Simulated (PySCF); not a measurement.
**B3LYP/STO-3G run of CHF (SMILES [CH]F)**

Aim: the vertical ionisation energy of CHF at B3LYP/STO-3G, from 2 runs. 

Program for the calculation: PySCF 2.14.0.

22 further runs of the same task are left out: 10 that didn't finish, 12 set aside as unsound or not needed.

## Step 1: The system as given

CHF: 3 atoms, total charge 0, spin state singlet. As SMILES, `[CH]F`. The shape is that of a GFN2-xTB optimisation.

Bond lengths: C1–F2 1.316 Å, C1–H3 1.069 Å. Angles: F2–C1–H3 121.3°.

## Step 2: The energy at B3LYP/STO-3G

Contents of geometry.xyz:

```xyz
3

C     -0.128130    -0.359190    -0.106370
F      0.969610    -0.011280     0.530170
H     -0.841470     0.370470    -0.423800
```

Contents of job.py:

```python
from pyscf import gto, dft

mol = gto.Mole()
mol.atom = 'geometry.xyz'
mol.verbose = 4
mol.basis = 'sto-3g'
mol.max_memory = 1860
mol.build()

ks = dft.RKS(mol)
ks.xc = 'b3lyp'
ks.grids.level = 5
ks.conv_tol = 1e-10
ks.kernel()
if not ks.converged:
    ks = ks.newton().run(ks.mo_coeff, ks.mo_occ)

e_tot = ks.e_tot
print('E = %.10f Eh' % e_tot)
```

Run with:

```console
$ OMP_NUM_THREADS=1 python job.py
```

The log of the run:

```text
PySCF version 2.14.0

[INPUT] num. atoms = 3
[INPUT] num. electrons = 16
[INPUT] charge = 0
[INPUT] spin (= nelec alpha-beta = 2S) = 0
[INPUT] symmetry False subgroup None
[INPUT] Mole.unit = angstrom
[INPUT] Symbol           X                Y                Z      unit          X                Y                Z       unit  Magmom
[INPUT]  1 C     -0.128130000000  -0.359190000000  -0.106370000000 AA   -0.242130608341  -0.678770726683  -0.201010167870 Bohr   0.0
[INPUT]  2 F      0.969610000000  -0.011280000000   0.530170000000 AA    1.832297347640  -0.021316110685   1.001876099461 Bohr   0.0
[INPUT]  3 H     -0.841470000000   0.370470000000  -0.423800000000 AA   -1.590147842038   0.700086837368  -0.800865931591 Bohr   0.0

nuclear repulsion = 26.9760243262819
number of shells = 7
number of NR pGTOs = 33
number of NR cGTOs = 11
basis = sto-3g
ecp = {}

******** <class 'pyscf.dft.rks.RKS'> ********
method = RKS
initial guess = minao
damping factor = 0
level_shift factor = 0
DIIS = <class 'pyscf.scf.diis.CDIIS'>
diis_start_cycle = 1
diis_space = 8
diis_damp = 0
SCF conv_tol = 1e-10
SCF conv_tol_grad = None
SCF max_cycles = 50
direct_scf = True
direct_scf_tol = 1e-13
XC library pyscf.dft.libxc version 7.0.0
    S. Lehtola, C. Steigemann, M. J.T. Oliveira, and M. A.L. Marques.,  SoftwareX 7, 1–5 (2018)
XC functionals = b3lyp
    P. J. Stephens, F. J. Devlin, C. F. Chabalowski, and M. J. Frisch.,  J. Phys. Chem. 98, 11623 (1994)
radial grids:
    Treutler-Ahlrichs [JCP 102, 346 (1995); DOI:10.1063/1.469408] (M4) radial grids

becke partition: Becke, JCP 88, 2547 (1988); DOI:10.1063/1.454033
pruning grids: <function nwchem_prune>
grids dens level: 5
symmetrized grids: False
atomic radii adjust function: <function treutler_atomic_radii_adjust>
small_rho_cutoff = 0
Set gradient conv threshold to 1e-05
Initial guess from minao.
tot grids = 110400
init E= -136.565431558395
  HOMO = -0.151473400658282  LUMO = -0.0525089233384179  gap/eV = 2.69296
cycle= 1 E= -136.416840706429  delta_E= 0.149  |g|= 0.258  |ddm|= 2.21
  HOMO = -0.0905304974369693  LUMO = 0.0200377450437064  gap/eV = 3.00872
cycle= 2 E= -136.351695980977  delta_E= 0.0651  |g|= 0.565  |ddm|= 0.916
  HOMO = -0.0831994466998028  LUMO = 0.030244685681216  gap/eV = 3.08697
cycle= 3 E= -136.442626083908  delta_E= -0.0909  |g|= 0.0166  |ddm|= 0.555
  HOMO = -0.0832199478975247  LUMO = 0.0323369221562617  gap/eV = 3.14446
cycle= 4 E= -136.442716698083  delta_E= -9.06e-05  |g|= 0.000859  |ddm|= 0.0202
  HOMO = -0.0835739194484021  LUMO = 0.0319851186893539  gap/eV = 3.14452
cycle= 5 E= -136.442717023881  delta_E= -3.26e-07  |g|= 0.000204  |ddm|= 0.00226
  HOMO = -0.0835456259459667  LUMO = 0.0320276100054019  gap/eV = 3.14491
cycle= 6 E= -136.442717039357  delta_E= -1.55e-08  |g|= 1.57e-05  |ddm|= 0.000302
  HOMO = -0.0835469075570288  LUMO = 0.0320259387464164  gap/eV = 3.14490
cycle= 7 E= -136.442717039469  delta_E= -1.12e-10  |g|= 8.56e-07  |ddm|= 4.07e-05
  HOMO = -0.0835466044414918  LUMO = 0.032026267615174  gap/eV = 3.14490
cycle= 8 E= -136.44271703947  delta_E= -5.97e-13  |g|= 3.22e-07  |ddm|= 3.36e-06
  HOMO = -0.0835466350945483  LUMO = 0.0320262403840486  gap/eV = 3.14490
Extra cycle  E= -136.44271703947  delta_E=    0  |g|= 4.95e-07  |ddm|= 9.65e-07
converged SCF energy = -136.44271703947
E = -136.4427170395 Eh
```

Wall time 1.6 s (1 thread of Arm Neoverse V1, shared host); peak memory 0.15 GiB.

## Step 3: The doublet cation at the same level

Contents of run.py:

```python
from pyscf import gto, dft

mol = gto.M(
    atom='''
C     -0.242131    -0.678771    -0.201010
F      1.832297    -0.021316     1.001876
H     -1.590148     0.700087    -0.800866
''',
    basis='sto-3g',
    max_memory=1860,
    spin=1,
    charge=1,
    verbose=3,
    unit='bohr',
)

ks = dft.UKS(mol)
ks.xc = 'b3lyp'
ks.conv_tol = 1e-10
ks.grids.level = 5
ks.kernel()
if not ks.converged:
    ks = ks.newton().run(ks.mo_coeff, ks.mo_occ)

e_tot = ks.e_tot
print('E(%s) = %.9f' % ('B3LYP', e_tot))
```

Run with:

```console
$ OMP_NUM_THREADS=1 python run.py
```

The log of the run:

```text
WARN: HOMO -0.151473431659926 >= LUMO -0.151473431659924

converged SCF energy = -136.172644555545  <S^2> = 0.75334836  2S+1 = 2.0033456
E(B3LYP) = -136.172644556
```

Wall time 2.6 s (1 thread of Arm Neoverse V1, shared host); peak memory 0.16 GiB.

## Step 4: What came out

Level: B3LYP/STO-3G.

```
                                          quantity          value
                         singlet CHF: total energy  -136.44272 Eh
                        singlet CHF: dipole moment         1.67 D
                          singlet CHF: HOMO energy       -2.27 eV
                          singlet CHF: LUMO energy        0.87 eV
                        singlet CHF: HOMO–LUMO gap        3.14 eV
                      doublet cation: total energy  -136.17264 Eh
doublet cation: HOMO energy (highest over α and β)      -17.22 eV
 doublet cation: LUMO energy (lowest over α and β)      -12.48 eV
                              doublet cation: ⟨S²⟩          0.753
vertical ionisation energy (to the doublet cation)       7.349 eV
```

In words: Removing an electron at fixed nuclei costs 7.35 eV (169 kcal/mol). The negative HOMO energy of the first species, 2.27 eV, lies 5.08 eV below that difference. In a minimal basis such a difference can be off by several eV, whatever the method. Mulliken charges (doublet cation) run from +0.24 on F2 to +0.47 on C1.
